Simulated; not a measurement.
# AlBH₂ (triplet): correlated methods under varied settings at scale of all distances = 1.759

Aim: run AlBH₂ (triplet) at one geometry under a spread of methods and options, and see what each costs and gives.

Method: the settings change from run to run; program: unnamed code, Gaussian basis.

17 further runs of the same task are left out: 16 that didn't finish, 1 set aside as unsound or not needed.

## 1. What is computed

The geometry derives from a PBE0/def2-TZVP stationary point (not a proven minimum). All distances are scaled together.

4 atoms, charge 0, spin multiplicity 3.

Atoms are counted from 1 here; the program's logs count them from 0.

No contacts short enough for the rule that draws bonds.

Coordinates:

```xyz
4

B     0.00000    0.00000    1.84929
Al    0.00000    0.00000   -1.50831
H     0.00000    0.00000    3.93034
H     0.00000    0.00000   -4.27131
```

## 2. CCSDT(Q)/B on UHF/STO-3G

Contents of in.yaml:

```yaml
crystal:
  periodic: [false, false, false]
  atoms:
    - {symbol: B, position_ang: [0.000000, 0.000000, 1.849288]}
    - {symbol: Al, position_ang: [0.000000, 0.000000, -1.508314]}
    - {symbol: H, position_ang: [0.000000, 0.000000, 3.930340]}
    - {symbol: H, position_ang: [0.000000, 0.000000, -4.271313]}
basis:
  gaussian: {orbitals: STO-3G}
magnetization: {spin_polarized: true, initial_magnetization: 2}
correlation: {method: ccsdt_q_b, electrons: valence}
scf: {omitted_lower_state_checks: [cluster_reference]}
output: {forces: true}
```

On the command line:

```bash
> dft run in.yaml --threads 1 --pin off --events-out ev --progress --plain --max-ram 2393MiB
```

Output, shortened:

```text
Functional definition: HF
  name "HF"
  cite "Fock, Z. Phys. 61, 126 (1930) doi:10.1007/BF01340294"
  parent pbe
[...]
238 factors; integrals over basis functions are off by at most 3.4e-8 eV
[...]
mean field -7183.46081640 eV, -263.9873158782 hartree, gradient 3.1e-6 eV, S^2 2.838914; 23 other end points of the search recorded, 0 dependent functions left out
6 core orbitals not correlated: weight in the atoms' cores, before any rotation towards them, 1.000 or more for the frozen orbitals, at most 0.000 for the correlated occupied ones
reference -7183.46081640 eV, -263.9873158782 hartree; 5, 3 occupied and 5, 7 virtual orbitals, 238 factors
second order -0.86605850 eV of doubles, -0.00000000 eV of singles
cycle   1  -1.30225807 eV  change   -4.4e-1 eV  update   8.6e-2
[...]
cycle  75  -2.33306343 eV  change   -2.3e-7 eV  update   1.2e-7
perturbative correction -0.00474853 eV, -0.0001745053 hartree
[...]
Total energy: -7185.79862837 eV, -264.0732288832 hartree
Atom 0 at     0.000000     0.000000     1.849288 Å, force    -0.000000     0.000000     0.871542 eV/Å
Atom 1 at     0.000000     0.000000    -1.508314 Å, force    -0.000000     0.000000    -0.913112 eV/Å
Atom 2 at     0.000000     0.000000     3.930340 Å, force     0.000000     0.000000    -1.993555 eV/Å
Atom 3 at     0.000000     0.000000    -4.271313 Å, force     0.000000    -0.000000     2.035124 eV/Å
Dipole moment:    -0.000000    -0.000000    -0.137899 e Å
Checks for a lower state left out: cluster_reference
```

It took 9 s on 1 thread of Arm Neoverse N1, shared host.

From the report: ⟨S²⟩ of the determinant 2.839 (pure triplet: 2.00); correlation -2.3378 eV; T1 0.090; largest double amplitude 0.26. The determinant is far from a pure spin state, so its energy mixes those of several spin states (harmless only where they are near-degenerate, as at dissociation).

## 3. BCCD(T) on UHF/6-31G

Edit in.yaml of step 2 so:

```diff
@@ -8,6 +8,7 @@
 basis:
-  gaussian: {orbitals: STO-3G}
+  gaussian: {orbitals: 6-31G}
 magnetization: {spin_polarized: true, initial_magnetization: 2}
-correlation: {method: ccsdt_q_b, electrons: valence}
-scf: {omitted_lower_state_checks: [cluster_reference]}
+hamiltonian: {pseudopotentials: {relativity: scalar}}
+correlation: {method: bccd_t, electrons: outside_noble_gas, diis_vectors: 2}
+scf: {lower_state_search: off}
 output: {forces: true}
```

Launched as before.

Output, shortened:

```text
Functional definition: HF
  name "HF"
  cite "Fock, Z. Phys. 61, 126 (1930) doi:10.1007/BF01340294"
  parent pbe
[...]
328 factors; integrals over basis functions are off by at most 2.0e-4 eV
[...]
mean field -7287.14886298 eV, -267.7977813075 hartree, gradient 1.0e-6 eV, S^2 2.711348; 0 other end points of the search recorded, 0 dependent functions left out
6 core orbitals not correlated: weight in the atoms' cores, before any rotation towards them, 1.000 or more for the frozen orbitals, at most 0.000 for the correlated occupied ones
reference -7287.14886298 eV, -267.7977813075 hartree; 5, 3 occupied and 15, 17 virtual orbitals, 328 factors
second order -1.26916770 eV of doubles, -0.00000000 eV of singles
cycle   1  -1.79552492 eV  change   -5.3e-1 eV  update   9.8e-2
[...]
cycle   5  -2.62148315 eV  change   -1.5e-7 eV  update   2.6e-7
perturbative correction -0.09863595 eV, -0.0036248042 hartree
[...]
Total energy: -7289.86898207 eV, -267.8977438405 hartree
Relativity: scalar
Atom 0 at     0.000000     0.000000     1.849288 Å, force     0.000000     0.000000     0.795624 eV/Å
Atom 1 at     0.000000     0.000000    -1.508314 Å, force    -0.000000    -0.000000    -0.394966 eV/Å
Atom 2 at     0.000000     0.000000     3.930340 Å, force    -0.000000     0.000000    -1.411994 eV/Å
Atom 3 at     0.000000     0.000000    -4.271313 Å, force    -0.000000    -0.000000     1.011336 eV/Å
Dipole moment:    -0.000000     0.000000    -0.049384 e Å
Checks for a lower state left out: starts, cluster_reference, orbital_swaps, neighbouring_geometries, increment
```

Wall time 2.8 s (1 thread of Arm Neoverse N1, shared host).

From the report: ⟨S²⟩ of the determinant 2.711 (pure triplet: 2.00); correlation -2.7201 eV; largest double amplitude 0.20. The determinant is far from a pure spin state, so its energy mixes those of several spin states (harmless only where they are near-degenerate, as at dissociation).

## 4. NEVPT4(SD)(2,8)/6-31G

Contents of in.yaml:

```yaml
crystal:
  periodic: [false, false, false]
  atoms:
    - {symbol: B, position_ang: [0.000000, 0.000000, 1.849288]}
    - {symbol: Al, position_ang: [0.000000, 0.000000, -1.508314]}
    - {symbol: H, position_ang: [0.000000, 0.000000, 3.930340]}
    - {symbol: H, position_ang: [0.000000, 0.000000, -4.271313]}
basis:
  gaussian: {orbitals: 6-31G}
magnetization: {spin_polarized: false, initial_magnetization: 2}
correlation: {method: fic_nevpt4_sd, electrons: outside_noble_gas, active_space: {window: {electrons: 2, orbitals: 8}}}
```

The command is unchanged.

Output, shortened:

```text
Functional definition: HF
  name "HF"
  cite "Fock, Z. Phys. 61, 126 (1930) doi:10.1007/BF01340294"
  parent pbe
[...]
328 factors; integrals over basis functions are off by at most 2.0e-4 eV
[...]
mean field -7275.75585326 eV, -267.3790959230 hartree, gradient 1.3e-6 eV, S^2 2.000000; 12 other end points of the search recorded, 0 dependent functions left out
reference -7275.75585326 eV, -267.3790959230 hartree; 11, 9 occupied and 15, 17 virtual orbitals, 328 factors
state -7275.75880409 eV, -267.3792043639 hartree
state -7275.75880409 eV, -267.3792043639 hartree; corrected -7278.62402780 eV, -267.4844993933 hartree
state -7275.51989973 eV, -267.3704247906 hartree
state -7275.51989973 eV, -267.3704247906 hartree; corrected -7278.11157827 eV, -267.4656672201 hartree
state -7275.75880409 eV, -267.3792043639 hartree; corrected -7278.62402780 eV, -267.4844993933 hartree
WARN: 4 active orbitals are nearly empty or full. The corrections depend on them more than the energy does, and are more stable in an active space without them
Total energy: -7278.62402780 eV, -267.4844993933 hartree
```

Wall time 28 s (1 thread of Arm Neoverse N1, shared host); peak memory 0.28 GiB.

From the report: 18 determinants; active occupations 1.00, 1.00, 0.00, 0.00, 0.00, 0.00, 0.00, 0.00. The report marks this result as in doubt.

## 5. CCSDT(Q)/6-31G

Edit in.yaml of step 4 so:

```diff
@@ -9,3 +9,5 @@
   gaussian: {orbitals: 6-31G}
-magnetization: {spin_polarized: false, initial_magnetization: 2}
-correlation: {method: fic_nevpt4_sd, electrons: outside_noble_gas, active_space: {window: {electrons: 2, orbitals: 8}}}
+magnetization: {spin_polarized: true, initial_magnetization: 2}
+hamiltonian: {xc: {name: r2SCAN}}
+correlation: {method: ccsdt_q, electrons: outside_noble_gas}
+scf: {lower_state_search: full}
```

Launched as before.

Output, shortened:

```text
Functional definition: r2SCAN
  name "r2SCAN"
  cite "Furness, Kaplan, Ning, Perdew & Sun, J. Phys. Chem. Lett. 11, 8208 (2020) doi:10.1021/acs.jpclett.0c02405"
  cite "Furness, Kaplan, Ning, Perdew & Sun, J. Phys. Chem. Lett. 11, 9248 (2020) doi:10.1021/acs.jpclett.0c03077"
  parent r2scan
[...]
545 factors; integrals over basis functions are off by at most 1.1e-7 eV
[...]
mean field -7293.29224115 eV, -268.0235462914 hartree, gradient 9.5e-6 eV, S^2 2.141624; 30 other end points of the search recorded, 0 dependent functions left out
6 core orbitals not correlated: weight in the atoms' cores, before any rotation towards them, 1.000 or more for the frozen orbitals, at most 0.000 for the correlated occupied ones
reference -7274.73722999 eV, -267.3416622081 hartree; 5, 3 occupied and 15, 17 virtual orbitals, 545 factors
second order -2.55771411 eV of doubles, -0.30827249 eV of singles
cycle   1  -3.03015606 eV  change   -8.2e-1 eV  update   1.2e-1
[...]
cycle  36  -4.40597721 eV  change    1.3e-7 eV  update   3.1e-7
perturbative correction -0.02667060 eV, -0.0009801265 hartree
WARN: these amplitudes may be one of several solutions (largest doubles amplitude 0.34, level shift 3.88 eV)
Total energy: -7279.16987780 eV, -267.5045590106 hartree
```

It took 51 s on 1 thread of Arm Neoverse N1, shared host.

From the report: ⟨S²⟩ of the determinant 2.142 (pure triplet: 2.00); correlation -4.4326 eV; T1 0.093; largest double amplitude 0.34. The orbitals are Kohn-Sham ones, so correlation energy and T1 don't compare with those on Hartree-Fock orbitals. The report flags that the cluster equations may have other roots.

## 6. The runs in one table

Where basis and cores are those of an earlier FCI/6-31G run (-7279.2077 eV), and the state is the same kind, the miss against it is given. † marks a result that the program doubts.

```
                                level         correlated  functions  energy (eV)  from FCI (meV)   time
             CCSDT(Q)/B on UHF/STO-3G            valence         16   -7185.7986                    9 s
BCCD(T) on UHF/6-31G (relativity set)  outside noble gas         26   -7289.8690                  2.8 s
              NEVPT4(SD)(2,8)/6-31G †  outside noble gas         26   -7278.6240           583.6   28 s
CCSDT(Q)/6-31G (on r2SCAN orbitals) †  outside noble gas         26   -7279.1699            37.8   51 s
```

## 7. Summary of results

| quantity | value |
| --- | --- |
| runs | 4 |
| quickest | BCCD(T) on UHF/6-31G (relativity set), 2.8 s |
| slowest | CCSDT(Q)/6-31G (on r2SCAN orbitals) †, 51 s |

Total energies in different bases, with other cores or another treatment of relativity can't be set against each other. CCSDT(Q)/6-31G (on r2SCAN orbitals) † took 18 times as long as BCCD(T) on UHF/6-31G (relativity set); the jobs differ in more than the method. Among the correlated runs with a miss given, it spans +38 to +584 meV. Cores frozen from Kohn-Sham orbitals shift the total energy.
